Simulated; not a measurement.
**Al₂F (doublet): trial inputs and their diagnosis**

3 inputs are run for Al₂F (doublet) as typed; the log has to tell whether the result can be used and what must change.

Computed with an electronic-structure code, Gaussian basis. Level: the settings change from run to run.

32 further runs of the same task are left out: 11 for a known fault of the program, 9 that didn't finish, 12 set aside as unsound or not needed.

## 1. What is computed

The geometry is a PBE0/def2-TZVP stationary point (not a proven minimum) of the parent state, kept for this charge and spin.

3 atoms, charge 0, spin multiplicity 2.

Atoms are counted from 1 here; the program's logs count them from 0.

Bond lengths: Al1–Al2 2.338 Å, Al2–F3 1.647 Å. Angles: Al1–Al2–F3 180.0°.

Coordinates:

```xyz
3
Al2F
Al    0.00000    0.00000    2.10780
Al    0.00000    0.00000   -0.23040
F     0.00000    0.00000   -1.87740
```

## 2. Attempt 1

File in.yaml:

```yaml
crystal:
  periodic: [false, false, false]
  atoms:
    - {symbol: Al, position_ang: [0.000000, 0.000000, 2.107800]}
    - {symbol: Al, position_ang: [0.000000, 0.000000, -0.230400]}
    - {symbol: F, position_ang: [0.000000, 0.000000, -1.877400]}
basis:
  gaussian: {orbitals: cc-pVDZ}
magnetization: {spin_polarized: false, initial_magnetization: 1}
correlation: {method: sc_nevpt2, electrons: outside_noble_gas, active_space: {window: {electrons: 3, orbitals: 3}, places: [1, 2]}}
```

On the command line:

```sh
dft run in.yaml --threads 1 --pin off --events-out ev --progress --plain --max-ram 2393MiB
```

What it wrote:

```text
Error: invalid value for `correlation.active_space`: name one of window, places and ras
```

It took 0.03 s on 1 thread of Intel Xeon at 2.50GHz, shared host.

**Diagnosis.** The run was refused. The active space is defined twice. Cure: keep one definition.

## 3. Attempt 2

File in.yaml:

```yaml
crystal:
  periodic: [false, false, false]
  atoms:
    - {symbol: Al, position_ang: [0.000000, 0.000000, 2.107800]}
    - {symbol: Al, position_ang: [0.000000, 0.000000, -0.230400]}
    - {symbol: F, position_ang: [0.000000, 0.000000, -1.877400]}
basis:
  gaussian: {orbitals: cc-pVDZ}
magnetization: {spin_polarized: true, initial_magnetization: 7}
correlation: {method: mp2, electrons: all}
scf: {lower_state_search: off}
```

Launched as before.

What it wrote:

```text
Functional definition: HF
  name "HF"
  cite "Fock, Z. Phys. 61, 126 (1930) doi:10.1007/BF01340294"
  parent pbe
  exchange = exact_x
  correlation = 0
these checks for a lower state are left out or cut short: stability, starts, cluster_reference, orbital_swaps, neighbouring_geometries, increment
493 factors; integrals over basis functions are off by at most 9.2e-4 eV
mean field evaluation 1: about -15837.2094 eV, gradient 4.4e1 eV
mean field evaluation 2: about -15837.3286 eV, gradient 4.4e1 eV
mean field evaluation 4: about -15857.9016 eV, gradient 1.5e1 eV
mean field evaluation 8: about -15859.5699 eV, gradient 2.6e-1 eV
mean field -15859.57078826 eV, -582.8284764655 hartree, gradient 4.9e-6 eV, S^2 15.752900; 0 other end points of the search recorded, 0 dependent functions left out
reference -15859.57078826 eV, -582.8284764655 hartree; 21, 14 occupied and 29, 36 virtual orbitals, 493 factors
second order -5.01533872 eV of doubles, -0.00000000 eV of singles
Total energy: -15864.58612699 eV, -583.0127867641 hartree
Checks for a lower state left out: stability, starts, cluster_reference, orbital_swaps, neighbouring_geometries, increment
```

Wall time 1.3 s (1 thread of Intel Xeon at 2.50GHz, shared host).

**Diagnosis.** The run converged, which proves nothing about the input. Far too many unpaired electrons are asked for. Its energy belongs to the state of multiplicity 8, not to the doublet that was meant. To mend it, set initial_magnetization to that of the wanted state.

## 4. Attempt 3

File in.yaml:

```yaml
crystal:
  periodic: [false, false, false]
  atoms:
    - {symbol: Al, position_ang: [0.000000, 0.000000, 2.107800]}
    - {symbol: Al, position_ang: [0.000000, 0.000000, -0.230400]}
    - {symbol: F, position_ang: [0.000000, 0.000000, -1.877400]}
basis:
  gaussian: {orbitals: STO-3G, fitting: {mean_field: def2-universal-jkfit}}
magnetization: {spin_polarized: false, initial_magnetization: 1}
correlation: {active_space: {ras: {orbitals: [6, 1, 5], electrons: 33, max_holes: 2, max_particles: 2}, fixed_orbitals: true}}
scf: {lower_state_search: off}
```

Launched as before.

What it wrote:

```text
Functional definition: HF
  name "HF"
  cite "Fock, Z. Phys. 61, 126 (1930) doi:10.1007/BF01340294"
  parent pbe
  exchange = exact_x
  correlation = 0
these checks for a lower state are left out or cut short: stability, starts, cluster_reference, orbital_swaps, neighbouring_geometries, increment
333 factors; integrals over basis functions are off by at most 7.0e-3 eV
mean field evaluation 1: about -15669.0603 eV, gradient 1.9e1 eV
mean field evaluation 2: about -15670.9869 eV, gradient 7.0e0 eV
mean field evaluation 4: about -15671.2430 eV, gradient 4.1e-1 eV
mean field evaluation 8: about -15671.2498 eV, gradient 8.7e-7 eV
mean field -15671.24983340 eV, -575.9078090230 hartree, gradient 8.7e-7 eV, S^2 0.750000; 0 other end points of the search recorded, 0 dependent functions left out
reference -15671.24983340 eV, -575.9078090230 hartree; 18, 17 occupied and 5, 6 virtual orbitals, 333 factors
Error: 33 electrons in 12 orbitals form no window around the highest filled level of the reference
```

It took 0.34 s on 1 thread of Intel Xeon at 2.50GHz, shared host.

Diagnosis: The run stopped with an error. The electron count of the restricted space is wrong. Fix: count the correlated electrons again.

## 5. Summary

| attempt | level | ended | cause | time |
| --- | --- | --- | --- | --- |
| 1 | NEVPT2(3,3)/cc-pVDZ | refused | the active space is defined twice | 0.03 s |
| 2 | MP2 on UHF/cc-pVDZ | converged | far too many unpaired electrons are asked for | 1.3 s |
| 3 | CISD/STO-3G | stopped by an error | the electron count of the restricted space is wrong | 0.34 s |

1 refused, 1 converged, 1 stopped by an error. The input that converges on a wrong geometry or spin is the dangerous one: no error points at it, so geometry and ⟨S²⟩ have to be checked.
